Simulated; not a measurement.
# C6H4: a ladder of functionals and wavefunction methods

Aim: compute C6H4 with functionals from several rungs and with coupled cluster, and see how far each lands from CCSD(T) at the basis-set limit for the atomisation energy.

Computed with an electronic-structure code, Gaussian basis. Level: functionals in def2-TZVPP, the program's frozen cores in correlated methods.

The runs, in order: LDA (SPW92), PBE-D4, revPBE-D4, BLYP-D4, r2SCAN-D4, B97M-V, PBE0-D4, B3LYP-D4, r2SCANh-D4, r2SCAN0-D4, HSE06-D4, BHLYP-D4, CAM-B3LYP-D4, LC-ωPBE, ωB97X-V, ωB97M-V, B2PLYP, PBE-QIDH; CCSD(T)/def2-SVP; CCSD(T)/def2-TZVPP; MP2/def2-QZVPP; extrapolation to the limit; RPA on PBE.

## 1. The geometry

The geometry comes from an earlier relaxation with PBE0-D4 in a triple-zeta def2 set; it is a stationary point, not always the lowest conformer.

SMILES `c1ccccc#1`, 10 atoms, charge 0, spin multiplicity 1.

Atoms are counted from 1 here; the program's logs count them from 0.

Bond lengths: C1–C2 1.375 Å, C1–C6 1.241 Å, C2–C3 1.404 Å, C2–H7 1.082 Å, C3–C4 1.398 Å, C3–H8 1.085 Å, C4–C5 1.404 Å, C4–H9 1.085 Å, C5–C6 1.375 Å, C5–H10 1.082 Å. Angles: C2–C1–C6 127.4°, C1–C2–C3 109.9°, C1–C2–H7 127.4°, C3–C2–H7 122.6°, C2–C3–C4 122.6°, C2–C3–H8 118.6°, C4–C3–H8 118.8°, C3–C4–C5 122.6°, C3–C4–H9 118.8°, C5–C4–H9 118.6°, C4–C5–C6 109.9°, C4–C5–H10 122.6°, C6–C5–H10 127.4°, C1–C6–C5 127.4°.

## 2. LDA

This LDA is Slater exchange with PW92 correlation.

The input, in.yaml:

```yaml
crystal:
  periodic: [false, false, false]
  atoms:
    - {symbol: C, position_ang: [0.235966, -0.225935, -1.624608]}
    - {symbol: C, position_ang: [0.190375, -1.300488, -0.768122]}
    - {symbol: C, position_ang: [-0.017917, -0.855850, 0.546963]}
    - {symbol: C, position_ang: [-0.151622, 0.496574, 0.873147]}
    - {symbol: C, position_ang: [-0.088098, 1.517206, -0.088522]}
    - {symbol: C, position_ang: [0.117317, 0.974705, -1.335049]}
    - {symbol: H, position_ang: [0.293811, -2.347744, -1.020344]}
    - {symbol: H, position_ang: [-0.077172, -1.593410, 1.340984]}
    - {symbol: H, position_ang: [-0.311079, 0.770654, 1.911139]}
    - {symbol: H, position_ang: [-0.191591, 2.564287, 0.164402]}
basis:
  gaussian: {orbitals: def2-TZVPP}
hamiltonian: {xc: lda}
output: {orbitals: {seedname: orbitals}}
```

Launch:

```
$ dft run in.yaml --threads 4 --pin off --events-out ev --progress --plain --max-ram 10444MiB
```

Further steps of the session: PBE-D4 (GGA); revPBE-D4 (GGA); BLYP-D4 (GGA); r2SCAN-D4 (meta-GGA); B97M-V (meta-GGA); PBE0-D4 (hybrid); B3LYP-D4 (hybrid); r2SCANh-D4 (hybrid); r2SCAN0-D4 (hybrid); HSE06-D4 (hybrid); BHLYP-D4 (hybrid); CAM-B3LYP-D4 (range-separated); LC-ωPBE (range-separated); ωB97X-V (range-separated); ωB97M-V (range-separated); B2PLYP (double hybrid); PBE-QIDH (double hybrid); CCSD(T) in def2-SVP; CCSD(T) in def2-TZVPP; MP2 in def2-QZVPP; RPA on PBE orbitals.

Before running them: what should the planned runs give, taken together? Wanted: atomisation energy, CCSD(T)/CBS; farthest beyond LDA; mean size of error, GGA; mean size of error, meta-GGA; mean size of error, hybrid; mean size of error, range-separated; mean size of error, double hybrid; gap, smallest and largest; T1 diagnostic.

As calculated:

```
                               quantity                                                                  value
        atomisation energy, CCSD(T)/CBS                                                          4837.1 kJ/mol
 functionals within 24.2 kJ/mol (0.5 %)  B3LYP-D4, r2SCANh-D4, CAM-B3LYP-D4, LC-ωPBE, ωB97X-V, ωB97M-V, B2PLYP
                    farthest beyond LDA                                                 PBE-D4 (+242.6 kJ/mol)
                mean size of error, GGA                                                           133.5 kJ/mol
           mean size of error, meta-GGA                                                            45.9 kJ/mol
             mean size of error, hybrid                                                            79.6 kJ/mol
    mean size of error, range-separated                                                            13.4 kJ/mol
      mean size of error, double hybrid                                                            25.0 kJ/mol
              gap, smallest and largest                                  3.50 eV (BLYP-D4), 10.64 eV (LC-ωPBE)
                          T1 diagnostic                                                                 0.0127
triples share of the correlation energy                                                                  5.8 %
```

In words: LDA overbinds by 838.3 kJ/mol (17 %). PBE-D4 misses by +242.6 kJ/mol. Double hybrids carry the basis error of their MP2 part in triple zeta, and no dispersion term here, so their miss is partly the set-up's. By mean error the best rung here is range-separated (13.4 kJ/mol) and the worst beyond LDA is GGA (133.5 kJ/mol). The gap between the best rungs is small, so their order is not settled. The reference freezes the cores and leaves out relativity and excitations past (T), so misses under about 24.2 kJ/mol can't be ranked. Hartree-Fock recovers 71 % of the binding; the rest is correlation. CCSD(T) in def2-SVP is off by -164.2 kJ/mol, more than most functionals: a good method in a small basis is no reference. Orbital gaps span 3.5 to 10.6 eV; exact exchange widens them. Against the measured enthalpy of formation, CCSD(T)/CBS is off by +25.7 kJ/mol and PBE-D4 by -216.9 kJ/mol. Left out at every level are anharmonicity, which would lower the calculated values a little, and the spin-orbit lowering of the C atoms, which would raise them a little; core-valence correlation, missing in the reference, would lower it. The restricted reference is unstable towards a spin-broken one.

**Sources of the measured values.**

From Active Thermochemical Tables 1.112, for the gas of C6H4 at 298.15 K: enthalpy of formation 460.8 ± 1.4 kJ/mol.

Cost: 23 of the runs behind this (inputs of 10 atoms) took 1.2 s to 2.3 min of wall time each (median 4.4 s), on 4 threads of Arm Neoverse V1. Of these: BLYP-D4/def2-TZVPP single point, 2.1 s; PBE0-D4/def2-TZVPP single point, 2.5 s; B3LYP-D4/def2-TZVPP single point, 4 s; r2SCAN-D4/def2-TZVPP single point, 4.7 s; wB97M-V/def2-TZVPP single point, 9.5 s; PBE0-D4/def2-TZVP vibrational analysis, 2.3 min. Each time covers all that its run computed. The hosts were shared, so the times are rough. The program was a development build.
